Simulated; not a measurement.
# SiH₄+ (doublet): wave-function methods side by side at scale of all distances = 1.296, 6-31G

Aim: climb from Hartree-Fock through coupled cluster and multireference methods for SiH₄+ (doublet) at one geometry and basis, and see what each rung misses.

Computed with an electronic-structure code, Gaussian basis. Level: 6-31G, core rule «outside noble gas», up to 5 orbitals frozen.

To be run: UHF; CCSD(T) on ROHF; CCSD(T) on UHF; BCCD(T) on ROHF; CISD; CCSDT(Q) on ROHF; CCSDT(Q) on UHF; CISDTQ; CCSDTQ on ROHF; CCSDTQ on UHF; CASSCF and MRCISD+Q, 3 electrons in 3 orbitals; CASSCF and NEVPT2, 3 electrons in 3 orbitals; CASSCF and MRCISD+Q, 7 electrons in 8 orbitals; CASSCF and NEVPT2, 7 electrons in 8 orbitals; Full CI.

18 further runs of the same task are left out: 15 that didn't finish, 3 set aside as unsound or not needed.

## (1) The system

The geometry derives from a PBE0/def2-TZVP stationary point (not a proven minimum). All distances are scaled together.

5 atoms, charge 1, spin multiplicity 2.

Atoms are counted from 1 here; the program's logs count them from 0.

No contacts short enough for the rule that draws bonds.

Coordinates:

```xyz
5
H4Si
Si    0.0000    0.0000    0.0000
H    -0.0145    1.4138    1.4046
H    -0.0218   -1.4046    1.4136
H     0.0218    1.4046   -1.4136
H     0.0145   -1.4138   -1.4046
```

In the tables R marks a restricted open-shell determinant and U an unrestricted one; 'valence' is the active space of 7 electrons in 8 orbitals; 'pair' is the active space of 3 electrons in 3 orbitals; energies count from the table's Hartree-Fock row.

## (2) UHF

in.yaml reads:

```yaml
crystal:
  periodic: [false, false, false]
  atoms:
    - {symbol: Si, position_ang: [0.000000, 0.000000, 0.000000]}
    - {symbol: H, position_ang: [-0.014471, 1.413753, 1.404578]}
    - {symbol: H, position_ang: [-0.021829, -1.404643, 1.413594]}
    - {symbol: H, position_ang: [0.021829, 1.404643, -1.413594]}
    - {symbol: H, position_ang: [0.014471, -1.413753, -1.404578]}
basis:
  gaussian: {orbitals: 6-31G}
total_charge: 1
magnetization: {spin_polarized: true, initial_magnetization: 1}
hamiltonian: {xc: hf}
output: {orbitals: {seedname: orbitals}}
```

On the command line:

```bash
> dft run in.yaml --threads 1 --pin off --events-out ev --progress --plain --max-ram 2393MiB
```

Output:

```text
Functional definition: HF
  name "HF"
  cite "Fock, Z. Phys. 61, 126 (1930) doi:10.1007/BF01340294"
  parent pbe
  exchange = exact_x
  correlation = 0
268 factors; integrals over basis functions are off by at most 2.1e-4 eV
mean field evaluation 1: about -7907.1887 eV, gradient 5.3e0 eV
mean field evaluation 2: about -7907.1885 eV, gradient 5.3e0 eV
mean field evaluation 4: about -7907.9617 eV, gradient 2.0e0 eV
mean field evaluation 8: about -7908.1737 eV, gradient 7.6e-3 eV
mean field evaluation 16: about -7908.0262 eV, gradient 4.7e-1 eV
mean field evaluation 32: about -7908.0348 eV, gradient 1.3e-1 eV
mean field -7908.17368475 eV, -290.6200225620 hartree, gradient 1.4e-5 eV, S^2 1.086024; 1 other end points of the search recorded, 0 dependent functions left out
reference -7908.17368475 eV, -290.6200225620 hartree; 9, 8 occupied and 12, 13 virtual orbitals, 268 factors
Total energy: -7908.17368475 eV, -290.6200225620 hartree
```

Run time: 0.39 s. Hardware: 1 thread of AMD EPYC 9R45, shared host.

From the report: ⟨S²⟩ of the determinant 1.086 (pure doublet: 0.75).

## (3) CCSD(T) on ROHF

in.yaml: that of step 2 with these lines changed.

```diff
@@ -11,4 +11,3 @@
 total_charge: 1
-magnetization: {spin_polarized: true, initial_magnetization: 1}
-hamiltonian: {xc: hf}
-output: {orbitals: {seedname: orbitals}}
+magnetization: {spin_polarized: false, initial_magnetization: 1}
+correlation: {method: ccsd_t, electrons: outside_noble_gas}
```

Launched as before.

Output, cut to the lines that bear on the results:

```text
Functional definition: HF
  name "HF"
  cite "Fock, Z. Phys. 61, 126 (1930) doi:10.1007/BF01340294"
  parent pbe
[...]
268 factors; integrals over basis functions are off by at most 2.1e-4 eV
[...]
mean field -7907.33144311 eV, -290.5890707526 hartree, gradient 9.3e-6 eV, S^2 0.750000; 4 other end points of the search recorded, 0 dependent functions left out
[...]
determinant -7907.33144311 eV, -290.5890707526 hartree, with singles and doubles -7910.90547162 eV, -290.7204138776 hartree
determinant -7904.96014222 eV, -290.5019270520 hartree, with singles and doubles -7909.44754239 eV, -290.6668359666 hartree
determinant -7903.96240303 eV, -290.4652608133 hartree, with singles and doubles -7908.25538366 eV, -290.6230249415 hartree
5 core orbitals not correlated: weight in the atoms' cores, before any rotation towards them, 1.000 or more for the frozen orbitals, at most 0.000 for the correlated occupied ones
reference -7907.33144311 eV, -290.5890707526 hartree; 4, 3 occupied and 12, 13 virtual orbitals, 268 factors
second order -2.10493710 eV of doubles, -0.21513636 eV of singles
cycle   1  -3.57361352 eV  change    4.1e-4 eV  update   6.5e-4
[...]
cycle   8  -3.57340453 eV  change    5.1e-6 eV  update   9.9e-7
perturbative correction -0.11995485 eV, -0.0044082596 hartree
Total energy: -7911.02480249 eV, -290.7247992063 hartree
```

Wall time 0.36 s (1 thread of AMD EPYC 9R45, shared host).

From the report: correlation -3.6934 eV; T1 0.046; largest double amplitude 0.13.

## (4) CCSD(T) on UHF

in.yaml: that of step 3 with these lines changed.

```diff
@@ -11,3 +11,3 @@
 total_charge: 1
-magnetization: {spin_polarized: false, initial_magnetization: 1}
+magnetization: {spin_polarized: true, initial_magnetization: 1}
 correlation: {method: ccsd_t, electrons: outside_noble_gas}
```

Launched as before.

Output, cut to the lines that bear on the results:

```text
Functional definition: HF
  name "HF"
  cite "Fock, Z. Phys. 61, 126 (1930) doi:10.1007/BF01340294"
  parent pbe
[...]
268 factors; integrals over basis functions are off by at most 2.1e-4 eV
[...]
mean field -7908.17368475 eV, -290.6200225620 hartree, gradient 9.0e-6 eV, S^2 1.086024; 6 other end points of the search recorded, 0 dependent functions left out
determinant -7908.17368475 eV, -290.6200225620 hartree, with singles and doubles -7910.94054959 eV, -290.7217029693 hartree
determinant -7906.28722858 eV, -290.5506965762 hartree, with singles and doubles -7908.22771044 eV, -290.6220079693 hartree
determinant -7905.10929456 eV, -290.5074082997 hartree, with singles and doubles -7909.44799809 eV, -290.6668527135 hartree
5 core orbitals not correlated: weight in the atoms' cores, before any rotation towards them, 1.000 or more for the frozen orbitals, at most 0.000 for the correlated occupied ones
reference -7908.17368475 eV, -290.6200225620 hartree; 4, 3 occupied and 12, 13 virtual orbitals, 268 factors
second order -1.43421350 eV of doubles, -0.00000000 eV of singles
cycle   1  -2.76717725 eV  change   -3.1e-4 eV  update   7.7e-4
[...]
cycle   8  -2.76807356 eV  change   -2.4e-6 eV  update   6.7e-7
perturbative correction -0.07884889 eV, -0.0028976431 hartree
Total energy: -7911.02060720 eV, -290.7246450323 hartree
```

Wall time 0.36 s (1 thread of AMD EPYC 9R45, shared host).

From the report: ⟨S²⟩ of the determinant 1.086 (pure doublet: 0.75); correlation -2.8469 eV; T1 0.058; largest double amplitude 0.13.

## (5) BCCD(T) on ROHF

in.yaml: that of step 4 with these lines changed.

```diff
@@ -11,3 +11,3 @@
 total_charge: 1
-magnetization: {spin_polarized: true, initial_magnetization: 1}
-correlation: {method: ccsd_t, electrons: outside_noble_gas}
+magnetization: {spin_polarized: false, initial_magnetization: 1}
+correlation: {method: bccd_t, electrons: outside_noble_gas}
```

The command is unchanged.

Output, cut to the lines that bear on the results:

```text
Functional definition: HF
  name "HF"
  cite "Fock, Z. Phys. 61, 126 (1930) doi:10.1007/BF01340294"
  parent pbe
[...]
268 factors; integrals over basis functions are off by at most 2.1e-4 eV
[...]
mean field -7907.33144311 eV, -290.5890707526 hartree, gradient 9.3e-6 eV, S^2 0.750000; 4 other end points of the search recorded, 0 dependent functions left out
[...]
determinant -7907.33144311 eV, -290.5890707526 hartree, with singles and doubles -7910.90547162 eV, -290.7204138776 hartree
determinant -7904.96014222 eV, -290.5019270520 hartree, with singles and doubles -7909.44754239 eV, -290.6668359666 hartree
determinant -7903.96240303 eV, -290.4652608133 hartree, with singles and doubles -7908.25538366 eV, -290.6230249415 hartree
5 core orbitals not correlated: weight in the atoms' cores, before any rotation towards them, 1.000 or more for the frozen orbitals, at most 0.000 for the correlated occupied ones
reference -7907.33144311 eV, -290.5890707526 hartree; 4, 3 occupied and 12, 13 virtual orbitals, 268 factors
second order -2.10493710 eV of doubles, -0.21513636 eV of singles
cycle   1  -3.59750275 eV  change   -2.3e-2 eV  update   9.4e-3
[...]
cycle  10  -3.58747785 eV  change   -3.3e-6 eV  update   1.4e-6
perturbative correction -0.10428546 eV, -0.0038324201 hartree
Total energy: -7911.02320643 eV, -290.7247405520 hartree
```

Run time: 0.45 s. Hardware: 1 thread of AMD EPYC 9R45, shared host.

From the report: correlation -3.6918 eV; largest double amplitude 0.13.

## (6) CISD

in.yaml: that of step 5 with these lines changed.

```diff
@@ -12,2 +12,2 @@
 magnetization: {spin_polarized: false, initial_magnetization: 1}
-correlation: {method: bccd_t, electrons: outside_noble_gas}
+correlation: {active_space: {ras: {orbitals: [3, 1, 12], electrons: 7, max_holes: 2, max_particles: 2}, fixed_orbitals: true}}
```

Same command.

Output:

```text
Functional definition: HF
  name "HF"
  cite "Fock, Z. Phys. 61, 126 (1930) doi:10.1007/BF01340294"
  parent pbe
  exchange = exact_x
  correlation = 0
268 factors; integrals over basis functions are off by at most 2.1e-4 eV
mean field evaluation 1: about -7907.1339 eV, gradient 5.2e0 eV
mean field evaluation 2: about -7907.1337 eV, gradient 5.2e0 eV
mean field evaluation 4: about -7907.3301 eV, gradient 4.0e-1 eV
mean field evaluation 8: about -7907.3314 eV, gradient 2.4e-6 eV
mean field evaluation 16: about -7907.0966 eV, gradient 2.3e0 eV
mean field -7907.33144311 eV, -290.5890707526 hartree, gradient 9.3e-6 eV, S^2 0.750000; 2 other end points of the search recorded, 0 dependent functions left out
reference -7907.33144311 eV, -290.5890707526 hartree; 9, 8 occupied and 12, 13 virtual orbitals, 268 factors
state -7910.63236087 eV, -290.7103772428 hartree
Total energy: -7910.63236087 eV, -290.7103772428 hartree
```

Run time: 0.18 s. Hardware: 1 thread of AMD EPYC 9R45, shared host.

From the report: 672 determinants.

## (7) CCSDT(Q) on ROHF

in.yaml: that of step 6 with these lines changed.

```diff
@@ -12,2 +12,2 @@
 magnetization: {spin_polarized: false, initial_magnetization: 1}
-correlation: {active_space: {ras: {orbitals: [3, 1, 12], electrons: 7, max_holes: 2, max_particles: 2}, fixed_orbitals: true}}
+correlation: {method: ccsdt_q, electrons: outside_noble_gas}
```

Same command.

Output, cut to the lines that bear on the results:

```text
Functional definition: HF
  name "HF"
  cite "Fock, Z. Phys. 61, 126 (1930) doi:10.1007/BF01340294"
  parent pbe
[...]
459 factors; integrals over basis functions are off by at most 4.1e-8 eV
[...]
mean field -7907.33153359 eV, -290.5890740775 hartree, gradient 1.6e-6 eV, S^2 0.750000; 4 other end points of the search recorded, 0 dependent functions left out
[...]
determinant -7907.33153359 eV, -290.5890740775 hartree, with singles and doubles -7910.90549280 eV, -290.7204146561 hartree
determinant -7904.96019951 eV, -290.5019291576 hartree, with singles and doubles -7909.44759984 eV, -290.6668380780 hartree
determinant -7903.96250700 eV, -290.4652646339 hartree, with singles and doubles -7908.25549584 eV, -290.6230290640 hartree
5 core orbitals not correlated: weight in the atoms' cores, before any rotation towards them, 1.000 or more for the frozen orbitals, at most 0.000 for the correlated occupied ones
reference -7907.33153359 eV, -290.5890740775 hartree; 4, 3 occupied and 12, 13 virtual orbitals, 459 factors
second order -2.10497293 eV of doubles, -0.21513539 eV of singles
cycle   1  -3.04116997 eV  change   -7.1e-1 eV  update   1.1e-1
[...]
cycle  14  -3.75672623 eV  change   -3.8e-7 eV  update   5.7e-7
perturbative correction -0.00627553 eV, -0.0002306217 hartree
Total energy: -7911.09453535 eV, -290.7273618416 hartree
```

Run time: 1.9 s. Hardware: 1 thread of AMD EPYC 9R45, shared host.

From the report: correlation -3.7630 eV; T1 0.046; largest double amplitude 0.14.

## (8) CCSDT(Q) on UHF

in.yaml: that of step 7 with these lines changed.

```diff
@@ -11,3 +11,3 @@
 total_charge: 1
-magnetization: {spin_polarized: false, initial_magnetization: 1}
+magnetization: {spin_polarized: true, initial_magnetization: 1}
 correlation: {method: ccsdt_q, electrons: outside_noble_gas}
```

Launched as before.

Output, cut to the lines that bear on the results:

```text
Functional definition: HF
  name "HF"
  cite "Fock, Z. Phys. 61, 126 (1930) doi:10.1007/BF01340294"
  parent pbe
[...]
459 factors; integrals over basis functions are off by at most 4.1e-8 eV
[...]
mean field -7908.17376372 eV, -290.6200254641 hartree, gradient 2.9e-6 eV, S^2 1.086022; 4 other end points of the search recorded, 0 dependent functions left out
determinant -7908.17376372 eV, -290.6200254641 hartree, with singles and doubles -7910.94057401 eV, -290.7217038666 hartree
determinant -7906.28731637 eV, -290.5506998027 hartree, with singles and doubles -7908.22776751 eV, -290.6220100668 hartree
determinant -7905.10934522 eV, -290.5074101611 hartree, with singles and doubles -7909.44805898 eV, -290.6668549510 hartree
5 core orbitals not correlated: weight in the atoms' cores, before any rotation towards them, 1.000 or more for the frozen orbitals, at most 0.000 for the correlated occupied ones
reference -7908.17376372 eV, -290.6200254641 hartree; 4, 3 occupied and 12, 13 virtual orbitals, 459 factors
second order -1.43423417 eV of doubles, -0.00000000 eV of singles
cycle   1  -1.94516755 eV  change   -5.1e-1 eV  update   1.0e-1
[...]
cycle  16  -2.91547192 eV  change    1.5e-7 eV  update   2.7e-7
perturbative correction -0.00577367 eV, -0.0002121784 hartree
Total energy: -7911.09500931 eV, -290.7273792594 hartree
```

Wall time 1.8 s (1 thread of AMD EPYC 9R45, shared host).

From the report: ⟨S²⟩ of the determinant 1.086 (pure doublet: 0.75); correlation -2.9212 eV; T1 0.061; largest double amplitude 0.15.

## (9) CISDTQ

in.yaml: that of step 8 with these lines changed.

```diff
@@ -11,3 +11,3 @@
 total_charge: 1
-magnetization: {spin_polarized: true, initial_magnetization: 1}
-correlation: {method: ccsdt_q, electrons: outside_noble_gas}
+magnetization: {spin_polarized: false, initial_magnetization: 1}
+correlation: {active_space: {ras: {orbitals: [3, 1, 12], electrons: 7, max_holes: 4, max_particles: 4}, fixed_orbitals: true}}
```

Same command.

Output:

```text
Functional definition: HF
  name "HF"
  cite "Fock, Z. Phys. 61, 126 (1930) doi:10.1007/BF01340294"
  parent pbe
  exchange = exact_x
  correlation = 0
268 factors; integrals over basis functions are off by at most 2.1e-4 eV
mean field evaluation 1: about -7907.1339 eV, gradient 5.2e0 eV
mean field evaluation 2: about -7907.1337 eV, gradient 5.2e0 eV
mean field evaluation 4: about -7907.3301 eV, gradient 4.0e-1 eV
mean field evaluation 8: about -7907.3314 eV, gradient 2.4e-6 eV
mean field evaluation 16: about -7907.0966 eV, gradient 2.3e0 eV
mean field -7907.33144311 eV, -290.5890707526 hartree, gradient 9.3e-6 eV, S^2 0.750000; 2 other end points of the search recorded, 0 dependent functions left out
reference -7907.33144311 eV, -290.5890707526 hartree; 9, 8 occupied and 12, 13 virtual orbitals, 268 factors
state -7911.08190992 eV, -290.7268978657 hartree
Total energy: -7911.08190992 eV, -290.7268978657 hartree
```

It took 1.1 s on 1 thread of AMD EPYC 9R45, shared host.

From the report: 30,694 determinants.

## (10) CCSDTQ on ROHF

in.yaml: that of step 9 with these lines changed.

```diff
@@ -12,2 +12,2 @@
 magnetization: {spin_polarized: false, initial_magnetization: 1}
-correlation: {active_space: {ras: {orbitals: [3, 1, 12], electrons: 7, max_holes: 4, max_particles: 4}, fixed_orbitals: true}}
+correlation: {method: ccsdtq, electrons: outside_noble_gas}
```

The command is unchanged.

Output, cut to the lines that bear on the results:

```text
Functional definition: HF
  name "HF"
  cite "Fock, Z. Phys. 61, 126 (1930) doi:10.1007/BF01340294"
  parent pbe
[...]
459 factors; integrals over basis functions are off by at most 4.1e-8 eV
[...]
mean field -7907.33153359 eV, -290.5890740775 hartree, gradient 1.6e-6 eV, S^2 0.750000; 4 other end points of the search recorded, 0 dependent functions left out
[...]
determinant -7907.33153359 eV, -290.5890740775 hartree, with singles and doubles -7910.90549280 eV, -290.7204146561 hartree
determinant -7904.96019951 eV, -290.5019291576 hartree, with singles and doubles -7909.44759984 eV, -290.6668380780 hartree
determinant -7903.96250700 eV, -290.4652646339 hartree, with singles and doubles -7908.25549584 eV, -290.6230290640 hartree
5 core orbitals not correlated: weight in the atoms' cores, before any rotation towards them, 1.000 or more for the frozen orbitals, at most 0.000 for the correlated occupied ones
reference -7907.33153359 eV, -290.5890740775 hartree; 4, 3 occupied and 12, 13 virtual orbitals, 459 factors
second order -2.10497293 eV of doubles, -0.21513539 eV of singles
cycle   1  -3.04116997 eV  change   -7.1e-1 eV  update   1.1e-1
[...]
cycle  14  -3.76598758 eV  change    3.6e-7 eV  update   7.1e-7
Total energy: -7911.09752117 eV, -290.7274715684 hartree
```

Run time: 9 s. Hardware: 1 thread of AMD EPYC 9R45, shared host.

From the report: correlation -3.7660 eV; T1 0.046; largest double amplitude 0.14.

## (11) CCSDTQ on UHF

in.yaml: that of step 10 with these lines changed.

```diff
@@ -11,3 +11,3 @@
 total_charge: 1
-magnetization: {spin_polarized: false, initial_magnetization: 1}
+magnetization: {spin_polarized: true, initial_magnetization: 1}
 correlation: {method: ccsdtq, electrons: outside_noble_gas}
```

Launched as before.

Output, cut to the lines that bear on the results:

```text
Functional definition: HF
  name "HF"
  cite "Fock, Z. Phys. 61, 126 (1930) doi:10.1007/BF01340294"
  parent pbe
[...]
459 factors; integrals over basis functions are off by at most 4.1e-8 eV
[...]
mean field -7908.17376372 eV, -290.6200254641 hartree, gradient 2.9e-6 eV, S^2 1.086022; 4 other end points of the search recorded, 0 dependent functions left out
determinant -7908.17376372 eV, -290.6200254641 hartree, with singles and doubles -7910.94057401 eV, -290.7217038666 hartree
determinant -7906.28731637 eV, -290.5506998027 hartree, with singles and doubles -7908.22776751 eV, -290.6220100668 hartree
determinant -7905.10934522 eV, -290.5074101611 hartree, with singles and doubles -7909.44805898 eV, -290.6668549510 hartree
5 core orbitals not correlated: weight in the atoms' cores, before any rotation towards them, 1.000 or more for the frozen orbitals, at most 0.000 for the correlated occupied ones
reference -7908.17376372 eV, -290.6200254641 hartree; 4, 3 occupied and 12, 13 virtual orbitals, 459 factors
second order -1.43423417 eV of doubles, -0.00000000 eV of singles
cycle   1  -1.94516755 eV  change   -5.1e-1 eV  update   1.0e-1
[...]
cycle  16  -2.92356988 eV  change    6.0e-7 eV  update   5.8e-7
Total energy: -7911.09733360 eV, -290.7274646754 hartree
```

Run time: 10 s. Hardware: 1 thread of AMD EPYC 9R45, shared host.

From the report: ⟨S²⟩ of the determinant 1.086 (pure doublet: 0.75); correlation -2.9236 eV; T1 0.061; largest double amplitude 0.15.

## (12) CASSCF and MRCISD+Q, 3 electrons in 3 orbitals

in.yaml: that of step 11 with these lines changed.

```diff
@@ -11,3 +11,3 @@
 total_charge: 1
-magnetization: {spin_polarized: true, initial_magnetization: 1}
-correlation: {method: ccsdtq, electrons: outside_noble_gas}
+magnetization: {spin_polarized: false, initial_magnetization: 1}
+correlation: {method: fic_mrcisd_q, electrons: outside_noble_gas, active_space: {window: {electrons: 3, orbitals: 3}}}
```

Launched as before.

Output, cut to the lines that bear on the results:

```text
Functional definition: HF
  name "HF"
  cite "Fock, Z. Phys. 61, 126 (1930) doi:10.1007/BF01340294"
  parent pbe
[...]
268 factors; integrals over basis functions are off by at most 2.1e-4 eV
[...]
mean field -7907.33144311 eV, -290.5890707526 hartree, gradient 9.3e-6 eV, S^2 0.750000; 2 other end points of the search recorded, 0 dependent functions left out
reference -7907.33144311 eV, -290.5890707526 hartree; 9, 8 occupied and 12, 13 virtual orbitals, 268 factors
state -7908.32749580 eV, -290.6256750137 hartree
contracted CI cycle   1: correlation 0.00000000 eV, 0.0000000000 hartree, residual 7.86e0 eV
contracted CI cycle   2: correlation -2.03129873 eV, -0.0746488514 hartree, residual 2.76e0 eV
contracted CI cycle   3: correlation -2.31595565 eV, -0.0851098005 hartree, residual 1.39e0 eV
contracted CI cycle   4: correlation -2.37403424 eV, -0.0872441490 hartree, residual 5.15e-1 eV
[...]
contracted CI cycle   7: correlation -2.50547193 eV, -0.0920743952 hartree, residual 2.01e-2 eV
contracted CI cycle   8: correlation -2.50548454 eV, -0.0920748587 hartree, residual 8.19e-3 eV
contracted CI cycle   9: correlation -2.50548736 eV, -0.0920749623 hartree, residual 5.62e-3 eV
contracted CI cycle  10: correlation -2.50548855 eV, -0.0920750059 hartree, residual 2.77e-3 eV
contracted CI cycle  11: correlation -2.50548878 eV, -0.0920750144 hartree, residual 1.13e-3 eV
contracted CI cycle  12: correlation -2.50548881 eV, -0.0920750155 hartree, residual 3.16e-4 eV
contracted CI cycle  13: correlation -2.50548881 eV, -0.0920750156 hartree, residual 9.33e-5 eV
state -7908.22549461 eV, -290.6219265390 hartree; corrected -7911.14658566 eV, -290.7292746554 hartree
state -7908.22549461 eV, -290.6219265390 hartree; corrected -7911.14658566 eV, -290.7292746554 hartree
WARN: the results are in doubt because another end's mean lies 0.102 eV lower, and its corrected mean 0.035 eV higher
Total energy: -7911.14658566 eV, -290.7292746554 hartree
In doubt: another end's mean lies 0.102 eV lower, and its corrected mean 0.035 eV higher
```

Run time: 0.36 s. Hardware: 1 thread of AMD EPYC 9R45, shared host.

From the report: 5 determinants; active occupations 1.91, 1.00, 0.09. Mind the lines of doubt at the end of the log.

(Part 1 of 2 ends here.)
